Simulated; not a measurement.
**BH2 (doublet): correlated methods under varied settings at scale of all distances = 0.871**

What do other methods and options give for BH2 (doublet) at this geometry, and how long do they take?

Program: an electronic-structure code, Gaussian basis. Level of theory: the settings change from run to run. These are calculated values, not measurements.

11 further runs of the same task are left out: 7 that didn't finish, 4 set aside as unsound or not needed.

## (1) The geometry

The geometry derives from a PBE0/def2-TZVP stationary point (not a proven minimum). All distances are scaled together.

3 atoms, charge 0, spin multiplicity 2.

Atoms are counted from 1 here; the program's logs count them from 0.

Bond lengths: B1–H2 1.038 Å, B1–H3 1.038 Å. Angles: H2–B1–H3 129.4°.

Geometry (Å):

```xyz
3
BH2
B     0.0000   -0.0697    0.0000
H     0.0000    0.3737   -0.9381
H     0.0000    0.3737    0.9381
```

## (2) CISDT/6-31++G**

in.yaml

```yaml
crystal:
  periodic: [false, false, false]
  atoms:
    - {symbol: B, position_ang: [0.000000, -0.069685, 0.000000]}
    - {symbol: H, position_ang: [0.000000, 0.373717, -0.938074]}
    - {symbol: H, position_ang: [0.000000, 0.373717, 0.938074]}
basis:
  gaussian: {orbitals: "6-31++G**"}
magnetization: {spin_polarized: false, initial_magnetization: 1}
correlation: {active_space: {ras: {orbitals: [2, 1, 27], electrons: 5, max_holes: 3, max_particles: 3}, fixed_orbitals: true}}
accuracy: high
```

The run is started by

```bash
dft run in.yaml --threads 1 --pin off --events-out ev --progress --plain --max-ram 2393MiB
```

The log of the run:

```text
Functional definition: HF
  name "HF"
  cite "Fock, Z. Phys. 61, 126 (1930) doi:10.1007/BF01340294"
  parent pbe
  exchange = exact_x
  correlation = 0
557 factors; integrals over basis functions are off by at most 3.0e-9 eV
mean field evaluation 1: about -699.4537 eV, gradient 9.5e0 eV
mean field evaluation 2: about -699.4546 eV, gradient 9.5e0 eV
mean field evaluation 4: about -700.0356 eV, gradient 3.3e-1 eV
mean field evaluation 8: about -700.0376 eV, gradient 7.6e-4 eV
mean field evaluation 16: about -699.3619 eV, gradient 3.0e0 eV
mean field -700.03755334 eV, -25.7259055826 hartree, gradient 2.1e-8 eV, S^2 0.750000; 2 other end points of the search recorded, 0 dependent functions left out
reference -700.03755334 eV, -25.7259055826 hartree; 4, 3 occupied and 27, 28 virtual orbitals, 557 factors
state -702.38839205 eV, -25.8122973118 hartree
Total energy: -702.38839205 eV, -25.8122973118 hartree
```

Wall time 0.97 s (1 thread of Intel Xeon Platinum 8375C at 2.90GHz, shared host).

From the report: 34,122 determinants.

## (3) CASCI(3,4)/6-31G*

in.yaml

```yaml
crystal:
  periodic: [false, false, false]
  atoms:
    - {symbol: B, position_ang: [0.000000, -0.069685, 0.000000]}
    - {symbol: H, position_ang: [0.000000, 0.373717, -0.938074]}
    - {symbol: H, position_ang: [0.000000, 0.373717, 0.938074]}
basis:
  gaussian: {orbitals: "6-31G*"}
magnetization: {spin_polarized: false, initial_magnetization: 1}
correlation: {active_space: {window: {electrons: 3, orbitals: 4}, fixed_orbitals: true, states: [{multiplicity: 2, weights: [1, 0.5]}, {multiplicity: 4, weights: [1]}], root: 1}}
```

Launched as before.

The log of the run:

```text
Functional definition: HF
  name "HF"
  cite "Fock, Z. Phys. 61, 126 (1930) doi:10.1007/BF01340294"
  parent pbe
  exchange = exact_x
  correlation = 0
326 factors; integrals over basis functions are off by at most 1.5e-7 eV
mean field evaluation 1: about -699.3435 eV, gradient 9.3e0 eV
mean field evaluation 2: about -699.3438 eV, gradient 9.3e0 eV
mean field evaluation 4: about -699.9076 eV, gradient 2.7e-1 eV
mean field evaluation 8: about -699.9083 eV, gradient 8.5e-4 eV
mean field evaluation 16: about -699.9073 eV, gradient 3.1e-1 eV
mean field -699.90831636 eV, -25.7211562114 hartree, gradient 1.4e-6 eV, S^2 0.750000; 2 other end points of the search recorded, 0 dependent functions left out
reference -699.90831636 eV, -25.7211562114 hartree; 4, 3 occupied and 15, 16 virtual orbitals, 326 factors
state -699.94374996 eV, -25.7224583721 hartree
state -697.86421238 eV, -25.6460367755 hartree
state -693.15362180 eV, -25.4729257649 hartree
Total energy: -697.86421238 eV, -25.6460367755 hartree
```

Wall time 0.12 s (1 thread of Intel Xeon Platinum 8375C at 2.90GHz, shared host).

From the report: 6 determinants; active occupations (of the averaged states) 1.60, 0.80, 0.60, 0.00.

## (4) BCCD on ROHF/aug-cc-pVDZ

in.yaml

```yaml
crystal:
  periodic: [false, false, false]
  atoms:
    - {symbol: B, position_ang: [0.000000, -0.069685, 0.000000]}
    - {symbol: H, position_ang: [0.000000, 0.373717, -0.938074]}
    - {symbol: H, position_ang: [0.000000, 0.373717, 0.938074]}
basis:
  gaussian: {orbitals: aug-cc-pVDZ}
magnetization: {spin_polarized: false, initial_magnetization: 1}
correlation: {method: bccd, electrons: outside_noble_gas}
```

The command is unchanged.

The log of the run:

```text
Functional definition: HF
  name "HF"
  cite "Fock, Z. Phys. 61, 126 (1930) doi:10.1007/BF01340294"
  parent pbe
  exchange = exact_x
  correlation = 0
396 factors; integrals over basis functions are off by at most 5.6e-4 eV
mean field evaluation 1: about -699.3664 eV, gradient 8.8e0 eV
mean field evaluation 2: about -699.3661 eV, gradient 8.8e0 eV
mean field evaluation 4: about -699.9466 eV, gradient 4.7e-1 eV
mean field evaluation 8: about -699.9519 eV, gradient 1.3e-3 eV
mean field evaluation 16: about -694.8190 eV, gradient 1.2e1 eV
mean field evaluation 32: about -699.9504 eV, gradient 2.9e-1 eV
mean field evaluation 64: about -692.7787 eV, gradient 1.1e1 eV
mean field -699.95188001 eV, -25.7227571460 hartree, gradient 2.4e-6 eV, S^2 0.750000; 5 other end points of the search recorded, 0 dependent functions left out
mean field evaluation 96: about -699.2826 eV, gradient 3.5e0 eV
determinant -699.95188001 eV, -25.7227571460 hartree, with singles and doubles -702.33992245 eV, -25.8105160870 hartree
determinant -698.62594269 eV, -25.6740298481 hartree, with singles and doubles -701.19259152 eV, -25.7683524531 hartree
1 core orbitals not correlated: weight in the atoms' cores, before any rotation towards them, 1.000 or more for the frozen orbitals, at most 0.000 for the correlated occupied ones
reference -699.95188001 eV, -25.7227571460 hartree; 3, 2 occupied and 37, 38 virtual orbitals, 396 factors
second order -1.84080955 eV of doubles, -0.02335411 eV of singles
cycle   1  -2.37601901 eV  change   -1.8e-1 eV  update   1.5e-2
cycle   2  -2.38073037 eV  change   -4.7e-3 eV  update   4.9e-3
cycle   3  -2.38279179 eV  change   -2.1e-3 eV  update   1.6e-3
cycle   4  -2.38306236 eV  change   -2.7e-4 eV  update   5.2e-4
cycle   5  -2.38299428 eV  change    6.8e-5 eV  update   1.8e-4
cycle   6  -2.38301611 eV  change   -2.2e-5 eV  update   5.9e-5
cycle   7  -2.38303536 eV  change   -1.9e-5 eV  update   1.8e-5
cycle   8  -2.38303788 eV  change   -2.5e-6 eV  update   5.1e-6
Total energy: -702.33491790 eV, -25.8103321730 hartree
```

It took 1.1 s on 1 thread of Intel Xeon Platinum 8375C at 2.90GHz, shared host.

From the report: correlation -2.3830 eV; largest double amplitude 0.03.

## (5) MRCISD+Q(5,5)/def2-SVP

in.yaml, as its differences from that of step 4:

```diff
@@ -7,4 +7,4 @@
 basis:
-  gaussian: {orbitals: aug-cc-pVDZ}
+  gaussian: {orbitals: def2-SVP}
 magnetization: {spin_polarized: false, initial_magnetization: 1}
-correlation: {method: bccd, electrons: outside_noble_gas}
+correlation: {method: fic_mrcisd_q, electrons: outside_noble_gas, active_space: {window: {electrons: 5, orbitals: 5}}}
```

The command is unchanged.

The log of the run:

```text
Functional definition: HF
  name "HF"
  cite "Fock, Z. Phys. 61, 126 (1930) doi:10.1007/BF01340294"
  parent pbe
  exchange = exact_x
  correlation = 0
248 factors; integrals over basis functions are off by at most 1.1e-3 eV
mean field evaluation 1: about -698.7587 eV, gradient 8.9e0 eV
mean field evaluation 2: about -698.7590 eV, gradient 8.9e0 eV
mean field evaluation 4: about -699.3165 eV, gradient 2.7e-1 eV
mean field evaluation 8: about -699.3174 eV, gradient 1.6e-6 eV
mean field evaluation 16: about -699.2112 eV, gradient 1.3e0 eV
mean field -699.31744169 eV, -25.6994419676 hartree, gradient 8.1e-7 eV, S^2 0.750000; 2 other end points of the search recorded, 0 dependent functions left out
reference -699.31744169 eV, -25.6994419676 hartree; 4, 3 occupied and 20, 21 virtual orbitals, 248 factors
state -699.93236349 eV, -25.7220399269 hartree
contracted CI cycle   1: correlation 0.00000000 eV, 0.0000000000 hartree, residual 1.08e1 eV
contracted CI cycle   2: correlation -1.59593529 eV, -0.0586495403 hartree, residual 2.25e0 eV
contracted CI cycle   3: correlation -1.66850084 eV, -0.0613162751 hartree, residual 5.96e-1 eV
contracted CI cycle   4: correlation -1.67487192 eV, -0.0615504078 hartree, residual 1.84e-1 eV
contracted CI cycle   5: correlation -1.67545962 eV, -0.0615720054 hartree, residual 6.67e-2 eV
contracted CI cycle   6: correlation -1.67554587 eV, -0.0615751751 hartree, residual 2.67e-2 eV
contracted CI cycle   7: correlation -1.67555925 eV, -0.0615756668 hartree, residual 9.29e-3 eV
contracted CI cycle   8: correlation -1.67556050 eV, -0.0615757128 hartree, residual 2.58e-3 eV
contracted CI cycle   9: correlation -1.67556059 eV, -0.0615757160 hartree, residual 6.38e-4 eV
state -699.93236349 eV, -25.7220399269 hartree; corrected -701.65846543 eV, -25.7854730035 hartree
state -699.83360612 eV, -25.7184106607 hartree
contracted CI cycle   1: correlation 0.00000000 eV, 0.0000000000 hartree, residual 1.11e1 eV
contracted CI cycle   2: correlation -1.68542919 eV, -0.0619383805 hartree, residual 2.34e0 eV
contracted CI cycle   3: correlation -1.75981042 eV, -0.0646718400 hartree, residual 6.17e-1 eV
contracted CI cycle   4: correlation -1.76556433 eV, -0.0648832925 hartree, residual 1.82e-1 eV
contracted CI cycle   5: correlation -1.76604947 eV, -0.0649011211 hartree, residual 6.12e-2 eV
contracted CI cycle   6: correlation -1.76610655 eV, -0.0649032185 hartree, residual 2.07e-2 eV
contracted CI cycle   7: correlation -1.76611360 eV, -0.0649034777 hartree, residual 7.93e-3 eV
contracted CI cycle   8: correlation -1.76611456 eV, -0.0649035131 hartree, residual 2.98e-3 eV
contracted CI cycle   9: correlation -1.76611469 eV, -0.0649035177 hartree, residual 1.02e-3 eV
state -699.83360612 eV, -25.7184106607 hartree; corrected -701.65394556 eV, -25.7853069012 hartree
state -699.93236349 eV, -25.7220399269 hartree; corrected -701.65846543 eV, -25.7854730035 hartree
Total energy: -701.65846543 eV, -25.7854730035 hartree
```

Wall time 1 s (1 thread of Intel Xeon Platinum 8375C at 2.90GHz, shared host).

From the report: 52 determinants; active occupations 1.99, 1.99, 1.00, 0.01, 0.01.

## (6) NEVPT2(3,9)/6-31++G**

in.yaml

```yaml
crystal:
  periodic: [false, false, false]
  atoms:
    - {symbol: B, position_ang: [0.000000, -0.069685, 0.000000]}
    - {symbol: H, position_ang: [0.000000, 0.373717, -0.938074]}
    - {symbol: H, position_ang: [0.000000, 0.373717, 0.938074]}
basis:
  gaussian: {orbitals: "6-31++G**"}
magnetization: {spin_polarized: false, initial_magnetization: 1}
correlation: {method: sc_nevpt2, electrons: outside_noble_gas, active_space: {window: {electrons: 3, orbitals: 9}}}
output: {forces: true}
```

Same command.

The log of the run:

```text
Functional definition: HF
  name "HF"
  cite "Fock, Z. Phys. 61, 126 (1930) doi:10.1007/BF01340294"
  parent pbe
  exchange = exact_x
  correlation = 0
277 factors; integrals over basis functions are off by at most 8.5e-4 eV
mean field evaluation 1: about -699.4537 eV, gradient 9.5e0 eV
mean field evaluation 2: about -699.4546 eV, gradient 9.5e0 eV
mean field evaluation 4: about -700.0356 eV, gradient 3.3e-1 eV
mean field evaluation 8: about -700.0376 eV, gradient 7.6e-4 eV
mean field evaluation 16: about -700.0365 eV, gradient 3.1e-1 eV
mean field -700.03755704 eV, -25.7259057186 hartree, gradient 2.6e-6 eV, S^2 0.750000; 2 other end points of the search recorded, 0 dependent functions left out
reference -700.03755704 eV, -25.7259057186 hartree; 4, 3 occupied and 27, 28 virtual orbitals, 277 factors
state -701.06977042 eV, -25.7638388607 hartree
state -701.06977042 eV, -25.7638388607 hartree; corrected -702.04542189 eV, -25.7996933911 hartree
the calculation of the forces begins
WARN: the results are in doubt because the forces break the atoms' symmetry
Total energy: -702.04542189 eV, -25.7996933911 hartree
Atom 0 at     0.000000    -0.069685     0.000000 Å, force    -0.000000    -4.476194    -0.152377 eV/Å
Atom 1 at     0.000000     0.373717    -0.938074 Å, force     0.000000     2.202085    -4.976257 eV/Å
Atom 2 at     0.000000     0.373717     0.938074 Å, force     0.000000     2.274109     5.128634 eV/Å
Dipole moment:     0.000000     0.118826     0.008102 e Å
In doubt: the forces break the atoms' symmetry
```

Wall time 1.4 s (1 thread of Intel Xeon Platinum 8375C at 2.90GHz, shared host).

From the report: 182 determinants; active occupations 1.97, 1.00, 0.01, 0.01, 0.01, 0.00, 0.00, 0.00, 0.00. Mind the lines of doubt at the end of the log.

(Continued in part 2 of 2.)
